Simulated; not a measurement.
**Zinc-blende HgTe: properties by level of theory**

Reference values: lattice constant a 6.46 Å (measured, room temperature, not corrected to a static lattice; as tabulated in Cava et al. (2013), arXiv:1302.1059); bulk modulus 42.3 GPa (measured, temperature not stated, not corrected to a static lattice; as tabulated in Toher et al. (2017), arXiv:1611.05714).

```json
[
 {"level (code)": "PBE", "lattice parameter a (Å)": "6.650", "bulk modulus B0 (GPa)": "(withheld)", "cohesive energy (eV/atom)": "(withheld)", "band gap (eV)": "0.00"},
 {"level (code)": "RPBE", "lattice parameter a (Å)": "(withheld)", "bulk modulus B0 (GPa)": "28.4", "cohesive energy (eV/atom)": "(withheld)", "band gap (eV)": "0.00"},
 {"level (code)": "r²SCAN+rVV10", "lattice parameter a (Å)": "(withheld)", "bulk modulus B0 (GPa)": "43.3", "cohesive energy (eV/atom)": "(withheld)", "band gap (eV)": "0.00"}
]
```

**Question.** Some entries are withheld; supply them.

**Answer.** 
- PBE, bulk modulus B0 (GPa): 34.2
- PBE, cohesive energy (eV/atom): 1.47
- RPBE, lattice parameter a (Å): 6.756
- RPBE, cohesive energy (eV/atom): 1.09
- r²SCAN+rVV10, lattice parameter a (Å): 6.526
- r²SCAN+rVV10, cohesive energy (eV/atom): 1.78

Differences from the reference values (errors of the level alone only where the reference is corrected to a static lattice):

```json
[
 {"level": "PBE", "lattice constant a (%)": "+2.94", "bulk modulus (%)": "-19.1"},
 {"level": "RPBE", "lattice constant a (%)": "+4.58", "bulk modulus (%)": "-33"},
 {"level": "r²SCAN+rVV10", "lattice constant a (%)": "+1.02", "bulk modulus (%)": "+2.4"}
]
```

Nearest: lattice constant a, not ranked (reference at room or unstated temperature); bulk modulus, not ranked (reference at room or unstated temperature).

Computed values are for a static lattice. Levels without +SOC have no spin–orbit coupling; where heavier elements are present it shifts gaps, mostly down, and can invert bands. A gap of zero means that the bands touch or overlap; how far they overlap is not shown.  Band gaps are at the published cell, with r²SCAN+rVV10 at the level's own equilibrium cell. Cutoffs differ between the levels. The program's density-functional and Hartree–Fock values are scalar-relativistic unless marked +SOC, with PAW data made under PBE.

Caveats: RPBE's equilibrium cell is over a tenth larger in volume than the published one, in the same zinc-blende structure: the level overestimates it. The program's density-functional and Hartree–Fock values are scalar-relativistic unless marked +SOC, with PAW data made under PBE.

Differences are worked out from the printed values.

Free atoms are spin-polarised, in the lowest state found; at levels without +SOC their spin–orbit coupling is left out.

Static lattice: no zero-point or thermal effects.
